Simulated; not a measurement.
# BSiNH (doublet): one geometry, many settings at a displaced geometry (v2)

What do other methods and options give for BSiNH (doublet) at this geometry, and how long do they take?

Method: the settings change from run to run; program: unnamed code, Gaussian basis.

20 further runs of the same task are left out: 9 that didn't finish, 11 set aside as unsound or not needed.

### Step 1. What is computed

The geometry is a PBE0/def2-TZVP stationary point (not a proven minimum) with its atoms shifted at random (size 0.100 Å).

4 atoms, charge 0, spin multiplicity 2.

Atoms are counted from 1 here; the program's logs count them from 0.

Bond lengths: N1–B2 1.245 Å, N1–H4 1.018 Å, B2–Si3 2.001 Å. Angles: B2–N1–H4 171.1°, N1–B2–Si3 170.1°.

### Step 2. CCSD(T) on ROHF/STO-3G

File in.yaml:

```yaml
crystal:
  periodic: [false, false, false]
  atoms:
    - {symbol: N, position_ang: [0.064568, 0.023749, 0.863141]}
    - {symbol: B, position_ang: [-0.100306, 0.032123, -0.370965]}
    - {symbol: Si, position_ang: [-0.023685, -0.000301, -2.369945]}
    - {symbol: H, position_ang: [0.059423, -0.055571, 1.877769]}
basis:
  gaussian: {orbitals: STO-3G}
magnetization: {spin_polarized: false, initial_magnetization: 1}
correlation: {method: ccsd_t, electrons: outside_noble_gas}
output: {forces: true}
```

The run is started by

```console
$ dft run in.yaml --threads 1 --pin off --events-out ev --progress --plain --max-ram 2393MiB
```

The log of the run, cut to the lines that bear on the results:

```text
Functional definition: HF
  name "HF"
  cite "Fock, Z. Phys. 61, 126 (1930) doi:10.1007/BF01340294"
  parent pbe
[...]
236 factors; integrals over basis functions are off by at most 8.9e-5 eV
[...]
mean field -9910.28111657 eV, -364.1961136040 hartree, gradient 2.4e-9 eV, S^2 0.750000; 7 other end points of the search recorded, 0 dependent functions left out
[...]
determinant -9910.28111657 eV, -364.1961136040 hartree, with singles and doubles -9914.67064248 eV, -364.3574257061 hartree
determinant -9910.27456724 eV, -364.1958729205 hartree, with singles and doubles -9914.66400286 eV, -364.3571817044 hartree
determinant -9910.28111657 eV, -364.1961136040 hartree, with singles and doubles -9914.67045535 eV, -364.3574188291 hartree
determinant -9910.27456724 eV, -364.1958729205 hartree, with singles and doubles -9914.66396619 eV, -364.3571803568 hartree
[...]
7 core orbitals not correlated: weight in the atoms' cores, before any rotation towards them, 1.000 or more for the frozen orbitals, at most 0.000 for the correlated occupied ones
reference -9910.28111657 eV, -364.1961136040 hartree; 7, 6 occupied and 6, 7 virtual orbitals, 236 factors
second order -3.77261624 eV of doubles, -0.01049446 eV of singles
cycle   1  -4.38934299 eV  change   -4.2e-6 eV  update   6.8e-6
[...]
cycle  13  -4.38934436 eV  change  -1.4e-10 eV  update   3.3e-9
perturbative correction -0.16404080 eV, -0.0060283883 hartree
[...]
Total energy: -9914.83450172 eV, -364.3634474222 hartree
Atom 0 at     0.064568     0.023749     0.863141 Å, force    -0.340690    -0.001419    -1.444858 eV/Å
Atom 1 at    -0.100306     0.032123    -0.370965 Å, force     0.380669    -0.016930    -0.365175 eV/Å
Atom 2 at    -0.023685    -0.000301    -2.369945 Å, force    -0.118117     0.034508     0.715910 eV/Å
Atom 3 at     0.059423    -0.055571     1.877769 Å, force     0.078138    -0.016159     1.094123 eV/Å
Dipole moment:    -0.018941    -0.020615     0.019075 e Å
```

Run time: 5.5 s. Hardware: 1 thread of Intel Xeon at 2.50GHz, shared host.

From the report: correlation -4.5534 eV; T1 0.024; largest double amplitude 0.08.

### Step 3. MP2 on UHF/def2-SVP

Changes to in.yaml since step 2:

```diff
@@ -8,5 +8,5 @@
 basis:
-  gaussian: {orbitals: STO-3G}
-magnetization: {spin_polarized: false, initial_magnetization: 1}
-correlation: {method: ccsd_t, electrons: outside_noble_gas}
+  gaussian: {orbitals: def2-SVP}
+magnetization: {spin_polarized: true, initial_magnetization: 1}
+correlation: {method: mp2, electrons: valence}
 output: {forces: true}
```

The command is unchanged.

The log of the run, cut to the lines that bear on the results:

```text
Functional definition: HF
  name "HF"
  cite "Fock, Z. Phys. 61, 126 (1930) doi:10.1007/BF01340294"
  parent pbe
[...]
507 factors; integrals over basis functions are off by at most 1.1e-3 eV
[...]
mean field -10025.40369532 eV, -368.4267903403 hartree, gradient 1.4e-6 eV, S^2 0.861909; 14 other end points of the search recorded, 0 dependent functions left out
7 core orbitals not correlated: weight in the atoms' cores, before any rotation towards them, 1.000 or more for the frozen orbitals, at most 0.000 for the correlated occupied ones
reference -10025.40369532 eV, -368.4267903403 hartree; 7, 6 occupied and 37, 38 virtual orbitals, 507 factors
second order -8.08937261 eV of doubles, -0.00000000 eV of singles
[...]
Total energy: -10033.49306793 eV, -368.7240693007 hartree
Atom 0 at     0.064568     0.023749     0.863141 Å, force    -0.099822    -0.118402     2.247823 eV/Å
Atom 1 at    -0.100306     0.032123    -0.370965 Å, force     0.063345     0.034204    -1.049863 eV/Å
Atom 2 at    -0.023685    -0.000301    -2.369945 Å, force    -0.059709    -0.004927    -0.399532 eV/Å
Atom 3 at     0.059423    -0.055571     1.877769 Å, force     0.096186     0.089125    -0.798428 eV/Å
Dipole moment:    -0.046644    -0.008904     0.296351 e Å
```

Wall time 14 s (1 thread of Intel Xeon at 2.50GHz, shared host).

From the report: ⟨S²⟩ of the determinant 0.862 (pure doublet: 0.75).

### Step 4. MRCISD+Q(relaxed)(7,6)/STO-3G

Changes to in.yaml since step 3:

```diff
@@ -8,5 +8,5 @@
 basis:
-  gaussian: {orbitals: def2-SVP}
-magnetization: {spin_polarized: true, initial_magnetization: 1}
-correlation: {method: mp2, electrons: valence}
-output: {forces: true}
+  gaussian: {orbitals: STO-3G}
+magnetization: {spin_polarized: false, initial_magnetization: 1}
+correlation: {method: fic_mrcisd_q_relaxed, electrons: outside_noble_gas, active_space: {window: {electrons: 7, orbitals: 6}}}
+scf: {lower_state_search: off}
```

The command is unchanged.

The log of the run, cut to the lines that bear on the results:

```text
Functional definition: HF
  name "HF"
  cite "Fock, Z. Phys. 61, 126 (1930) doi:10.1007/BF01340294"
  parent pbe
[...]
236 factors; integrals over basis functions are off by at most 8.9e-5 eV
[...]
mean field -9910.28111657 eV, -364.1961136040 hartree, gradient 2.7e-6 eV, S^2 0.750000; 0 other end points of the search recorded, 0 dependent functions left out
reference -9910.28111657 eV, -364.1961136040 hartree; 14, 13 occupied and 6, 7 virtual orbitals, 236 factors
state -9912.24685425 eV, -364.2683531313 hartree
contracted CI cycle   1: correlation 0.00000000 eV, 0.0000000000 hartree, residual 1.09e1 eV
contracted CI cycle   2: correlation -2.28806939 eV, -0.0840849991 hartree, residual 2.51e0 eV
contracted CI cycle   3: correlation -2.42751773 eV, -0.0892096312 hartree, residual 1.25e0 eV
contracted CI cycle   4: correlation -2.45760337 eV, -0.0903152582 hartree, residual 6.15e-1 eV
contracted CI cycle   5: correlation -2.46575191 eV, -0.0906147114 hartree, residual 2.55e-1 eV
contracted CI cycle   6: correlation -2.46718172 eV, -0.0906672559 hartree, residual 1.07e-1 eV
contracted CI cycle   7: correlation -2.46747515 eV, -0.0906780393 hartree, residual 5.71e-2 eV
contracted CI cycle   8: correlation -2.46755725 eV, -0.0906810564 hartree, residual 3.09e-2 eV
contracted CI cycle   9: correlation -2.46757711 eV, -0.0906817864 hartree, residual 1.41e-2 eV
contracted CI cycle  10: correlation -2.46758114 eV, -0.0906819344 hartree, residual 4.82e-3 eV
contracted CI cycle  11: correlation -2.46758169 eV, -0.0906819544 hartree, residual 1.86e-3 eV
contracted CI cycle  12: correlation -2.46758176 eV, -0.0906819572 hartree, residual 1.05e-3 eV
state -9912.24685425 eV, -364.2683531313 hartree; corrected -9914.87265534 eV, -364.3648495418 hartree
Total energy: -9914.87265534 eV, -364.3648495418 hartree
Checks for a lower state left out: stability, starts, cluster_reference, orbital_swaps, neighbouring_geometries, increment
```

Run time: 2.2 s. Hardware: 1 thread of Intel Xeon at 2.50GHz, shared host.

From the report: 300 determinants; active occupations 1.99, 1.94, 1.94, 1.00, 0.07, 0.06.

### Step 5. BCCD on UHF/cc-pVDZ

File in.yaml:

```yaml
crystal:
  periodic: [false, false, false]
  atoms:
    - {symbol: N, position_ang: [0.064568, 0.023749, 0.863141]}
    - {symbol: B, position_ang: [-0.100306, 0.032123, -0.370965]}
    - {symbol: Si, position_ang: [-0.023685, -0.000301, -2.369945]}
    - {symbol: H, position_ang: [0.059423, -0.055571, 1.877769]}
basis:
  gaussian: {orbitals: cc-pVDZ}
magnetization: {spin_polarized: true, initial_magnetization: 1}
correlation: {method: bccd, electrons: outside_noble_gas}
```

The command is unchanged.

The log of the run, cut to the lines that bear on the results:

```text
Functional definition: HF
  name "HF"
  cite "Fock, Z. Phys. 61, 126 (1930) doi:10.1007/BF01340294"
  parent pbe
[...]
498 factors; integrals over basis functions are off by at most 1.2e-3 eV
[...]
mean field -10029.77791667 eV, -368.5875400102 hartree, gradient 1.4e-8 eV, S^2 0.856818; 31 other end points of the search recorded, 0 dependent functions left out
determinant -10029.77791667 eV, -368.5875400102 hartree, with singles and doubles -10038.71508731 eV, -368.9159749731 hartree
determinant -10029.77767434 eV, -368.5875311045 hartree, with singles and doubles -10038.71569339 eV, -368.9159972461 hartree
determinant -10029.76626515 eV, -368.5871118246 hartree, with singles and doubles -10038.72913717 eV, -368.9164912959 hartree
determinant -10027.84008357 eV, -368.5163259569 hartree, with singles and doubles -10036.59874647 eV, -368.8382008819 hartree
[...]
determinant -10026.69490124 eV, -368.4742412828 hartree, with singles and doubles -10035.63994026 eV, -368.8029654035 hartree
determinant -10029.77791667 eV, -368.5875400102 hartree, with singles and doubles -10038.73420464 eV, -368.9166775222 hartree
determinant -10029.77767434 eV, -368.5875311045 hartree, with singles and doubles -10038.73455673 eV, -368.9166904611 hartree
determinant -10029.76626515 eV, -368.5871118246 hartree, with singles and doubles -10038.72987898 eV, -368.9165185572 hartree
7 core orbitals not correlated: weight in the atoms' cores, before any rotation towards them, 1.000 or more for the frozen orbitals, at most 0.000 for the correlated occupied ones
reference -10029.77767434 eV, -368.5875311045 hartree; 7, 6 occupied and 37, 38 virtual orbitals, 498 factors
second order -8.12706720 eV of doubles, -0.00000000 eV of singles
cycle   1  -8.93052082 eV  change    2.6e-2 eV  update   2.2e-2
[...]
cycle  31  -8.92646522 eV  change    1.2e-5 eV  update   2.2e-6
Total energy: -10038.70413956 eV, -368.9155726509 hartree
```

Wall time 77 s (1 thread of Intel Xeon at 2.50GHz, shared host).

From the report: ⟨S²⟩ of the determinant 0.855 (pure doublet: 0.75); correlation -8.9265 eV; largest double amplitude 0.08.

### Step 6. The runs in one table

Where basis and cores are those of an earlier UCCSDT(Q)/cc-pVDZ run (-10039.1728 eV), and the state is the same kind, the miss against it is given.

| level | correlated | functions | energy (eV) | from UCCSDT(Q) (meV) | time |
| --- | --- | --- | --- | --- | --- |
| CCSD(T) on ROHF/STO-3G | outside noble gas | 20 | -9914.8345 |  | 5.5 s |
| MP2 on UHF/def2-SVP | valence | 51 | -10033.4931 |  | 14 s |
| MRCISD+Q(relaxed)(7,6)/STO-3G | outside noble gas | 20 | -9914.8727 |  | 2.2 s |
| BCCD on UHF/cc-pVDZ | outside noble gas | 51 | -10038.7041 | 468.7 | 77 s |

### Step 7. Outcome

| quantity | value |
| --- | --- |
| runs | 4 |
| quickest | MRCISD+Q(relaxed)(7,6)/STO-3G, 2.2 s |
| slowest | BCCD on UHF/cc-pVDZ, 77 s |

What this shows: Total energies in different bases, with other cores or another treatment of relativity can't be set against each other. BCCD on UHF/cc-pVDZ took 35 times as long as MRCISD+Q(relaxed)(7,6)/STO-3G; the jobs differ in more than the method.
